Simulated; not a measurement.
Wurtzite CdSe, relaxed (plane waves) with several semilocal functionals. Each gives its own volume and its own bulk modulus:

```csv
level,V0 (Å³/atom),bulk modulus B0 (GPa),ln V0,ln B0
LDA,27.113,57.66,3.3000,4.0546
r²SCAN+rVV10,28.409,53.89,3.3467,3.9869
PBE-D4,28.577,49.93,3.3526,3.9106
PBE,29.755,44.59,3.3930,3.7975
rVV10,29.914,46.20,3.3983,3.8330
revPBE,30.687,40.33,3.4238,3.6971
```

### Question
Fit a straight line to ln B0 against ln V0. What does it predict for PBEsol-D3(BJ), whose volume is 27.245 Å³/atom?

### Answer
With x = ln V0 and y = ln B0: means 3.36907 and 3.87995; Σ(Δx Δy) = -0.02831, Σ(Δx²) = 0.009965, so the slope is -2.84. At x = 3.3049 the line gives y = 3.87995 + (-2.84) × (3.3049 − 3.36907) = 4.0622, or 58.10 GPa. The run with PBEsol-D3(BJ) gives 56.62 GPa, -2.5 % from the line. The rows used scatter about it by up to 4.4 %, while the largest value lies 43 % above the smallest. For comparison, PBE's own equation of state has B′ = 4.7, the slope −d ln B/d ln V at a fixed functional; the two needn't agree, since functionals also differ at one volume.

Measured: 53.4 GPa (measured, temperature not stated, not corrected to a static lattice; as tabulated in Grünwald et al. (2012), arXiv:1201.2992).

The program's density-functional and Hartree–Fock values are scalar-relativistic unless marked +SOC, with PAW data made under PBE.

The program is a first-principles code.
